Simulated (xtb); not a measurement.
xtb input (GFN2-xTB):

```bash
xtb mol.xyz --gfn 2 --sp --chrg -1 --uhf 0
```
mol.xyz:
```
5

C      0.13152232     0.38672480     0.01599482
C      1.26715633    -0.26934746    -0.00652910
F     -1.14692546    -0.29258346    -0.01565564
H     -0.14655768     1.44553984     0.05762139
H      2.07681501     0.48344726     0.02648506
```

Output:

```
-----------------------------------------------------------
     |                   =====================                   |
     |                           x T B                           |
     |                   =====================                   |
     |                         S. Grimme                         |
     |          Mulliken Center for Theoretical Chemistry        |
     |                    University of Bonn                     |
      -----------------------------------------------------------

   xtb is free software: you can redistribute it and/or modify it under
   the terms of the GNU Lesser General Public License as published by
   the Free Software Foundation, either version 3 of the License, or
   (at your option) any later version.

   xtb is distributed in the hope that it will be useful,
   but WITHOUT ANY WARRANTY; without even the implied warranty of
   MERCHANTABILITY or FITNESS FOR A PARTICULAR PURPOSE.  See the
   GNU Lesser General Public License for more details.

   Cite this work as:
   * C. Bannwarth, E. Caldeweyher, S. Ehlert, A. Hansen, P. Pracht,
     J. Seibert, S. Spicher, S. Grimme, WIREs Comput. Mol. Sci., 2020, 11,
     e01493. DOI: 10.1002/wcms.1493

   for GFN2-xTB:
   * C. Bannwarth, S. Ehlert and S. Grimme., J. Chem. Theory Comput., 2019,
     15, 1652-1671. DOI: 10.1021/acs.jctc.8b01176
   for GFN1-xTB:
   * S. Grimme, C. Bannwarth, P. Shushkov, J. Chem. Theory Comput., 2017,
     13, 1989-2009. DOI: 10.1021/acs.jctc.7b00118
   for GFN0-xTB:
   * P. Pracht, E. Caldeweyher, S. Ehlert, S. Grimme, ChemRxiv, 2019, preprint.
     DOI: 10.26434/chemrxiv.8326202.v1
   for GFN-FF:
   * S. Spicher and S. Grimme, Angew. Chem. Int. Ed., 2020, 59, 15665-15673.
     DOI: 10.1002/anie.202004239

   for ALPB and GBSA implicit solvation:
   * S. Ehlert, M. Stahn, S. Spicher, S. Grimme, J. Chem. Theory Comput.,
     2021, 17, 4250-4261. DOI: 10.1021/acs.jctc.1c00471

   for ddCOSMO and CPCM-X implicit solvation:
   * M. Stahn, S. Ehlert, S. Grimme, J. Phys. Chem. A,
     2023, XX, XXXX-XXXX. DOI: 10.1021/acs.jpca.3c04382

   for DFT-D4:
   * E. Caldeweyher, C. Bannwarth and S. Grimme, J. Chem. Phys., 2017,
     147, 034112. DOI: 10.1063/1.4993215
   * E. Caldeweyher, S. Ehlert, A. Hansen, H. Neugebauer, S. Spicher,
     C. Bannwarth and S. Grimme, J. Chem. Phys., 2019, 150, 154122.
     DOI: 10.1063/1.5090222
   * E. Caldeweyher, J.-M. Mewes, S. Ehlert and S. Grimme, Phys. Chem. Chem. Phys.
     2020, 22, 8499-8512. DOI: 10.1039/D0CP00502A

   for sTDA-xTB:
   * S. Grimme and C. Bannwarth, J. Chem. Phys., 2016, 145, 054103.
     DOI: 10.1063/1.4959605

   in the mass-spec context:
   * V. Asgeirsson, C. Bauer and S. Grimme, Chem. Sci., 2017, 8, 4879.
[...]
         7        2.0000           -0.1880264              -5.1165
         8        2.0000           -0.1177633              -3.2045
         9        2.0000           -0.0636677              -1.7325 (HOMO)
        10                          0.0914738               2.4891 (LUMO)
        11                          0.2390493               6.5049
        12                          0.3827465              10.4151
        13                          0.5184418              14.1075
        14                          0.9203501              25.0440
      -------------------------------------------------------------
                  HL-Gap            0.1551416 Eh            4.2216 eV
             Fermi-level            0.0139030 Eh            0.3783 eV

 SCC (total)                   0 d,  0 h,  0 min,  0.014 sec
 SCC setup                      ...        0 min,  0.000 sec (  0.745%)
 Dispersion                     ...        0 min,  0.000 sec (  0.614%)
 classical contributions        ...        0 min,  0.000 sec (  0.435%)
 integral evaluation            ...        0 min,  0.000 sec (  3.191%)
 iterations                     ...        0 min,  0.012 sec ( 86.451%)
 molecular gradient             ...        0 min,  0.001 sec (  7.260%)
 printout                       ...        0 min,  0.000 sec (  1.175%)

         :::::::::::::::::::::::::::::::::::::::::::::::::::::
         ::                     SUMMARY                     ::
         :::::::::::::::::::::::::::::::::::::::::::::::::::::
         :: total energy             -10.099050555384 Eh    ::
         :: gradient norm              0.024526123750 Eh/a0 ::
         :: HOMO-LUMO gap              4.221616460139 eV    ::
         ::.................................................::
         :: SCC energy               -10.189441783848 Eh    ::
         :: -> isotropic ES            0.159501332349 Eh    ::
         :: -> anisotropic ES          0.001081520538 Eh    ::
         :: -> anisotropic XC          0.001244233400 Eh    ::
         :: -> dispersion             -0.002033435797 Eh    ::
         :: repulsion energy           0.090391228465 Eh    ::
         :: add. restraining           0.000000000000 Eh    ::
         :: total charge              -1.000000000000 e     ::
         :::::::::::::::::::::::::::::::::::::::::::::::::::::

           -------------------------------------------------
          |                Property Printout                |
           -------------------------------------------------

    * Orbital Energies and Occupations

         #    Occupation            Energy/Eh            Energy/eV
      -------------------------------------------------------------
         1        2.0000           -0.5364386             -14.5972
         2        2.0000           -0.3368593              -9.1664
         3        2.0000           -0.2908323              -7.9140
         4        2.0000           -0.2691541              -7.3241
         5        2.0000           -0.2436955              -6.6313
         6        2.0000           -0.2215048              -6.0275
         7        2.0000           -0.1880264              -5.1165
         8        2.0000           -0.1177633              -3.2045
         9        2.0000           -0.0636677              -1.7325 (HOMO)
        10                          0.0914738               2.4891 (LUMO)
        11                          0.2390493               6.5049
        12                          0.3827465              10.4151
        13                          0.5184418              14.1075
        14                          0.9203501              25.0440
      -------------------------------------------------------------
Note: The following floating-point exceptions are signalling: IEEE_DENORMAL
normal termination of xtb
                  HL-Gap            0.1551416 Eh            4.2216 eV
             Fermi-level            0.0139030 Eh            0.3783 eV

     #   Z          covCN         q      C6AA      α(0)
     1   6 C        2.682     0.059    26.652     8.448
     2   6 C        1.904    -0.377    43.258    10.622
     3   9 F        0.778    -0.407    13.612     4.358
     4   1 H        0.924    -0.138     7.102     4.168
     5   1 H        0.922    -0.137     7.054     4.154

 Mol. C6AA /au·bohr⁶  :        425.329097
 Mol. C8AA /au·bohr⁸  :       9286.203170
 Mol. α(0) /au        :         31.749584

Wiberg/Mayer (AO) data.
largest (>0.10) Wiberg bond orders for each atom

 ---------------------------------------------------------------------------
     #   Z sym  total        # sym  WBO       # sym  WBO       # sym  WBO
 ---------------------------------------------------------------------------
     1   6 C    3.725 --     2 C    1.984     4 H    0.923     3 F    0.794
     2   6 C    3.020 --     1 C    1.984     5 H    0.935
     3   9 F    0.879 --     1 C    0.794
     4   1 H    0.981 --     1 C    0.923
     5   1 H    0.981 --     2 C    0.935
 ---------------------------------------------------------------------------

Topologies differ in total number of bonds
Writing topology from bond orders to xtbtopo.mol

molecular dipole:
                 x           y           z       tot (Debye)
 q only:       -0.505      -0.042      -0.003
   full:       -0.677       0.667       0.025       2.415
molecular quadrupole (traceless):
                xx          xy          yy          xz          yz          zz
 q only:       -5.522      -0.606       1.762      -0.056      -0.083       3.760
  q+dip:       -5.845       0.394       2.261      -0.016      -0.052       3.584
   full:       -5.880       1.168       1.620       0.013      -0.102       4.260

           -------------------------------------------------
          | TOTAL ENERGY              -10.099050555384 Eh   |
          | GRADIENT NORM               0.024526123750 Eh/α |
          | HOMO-LUMO GAP               4.221616460139 eV   |
           -------------------------------------------------

------------------------------------------------------------------------
------------------------------------------------------------------------
 total:
 SCF:
```
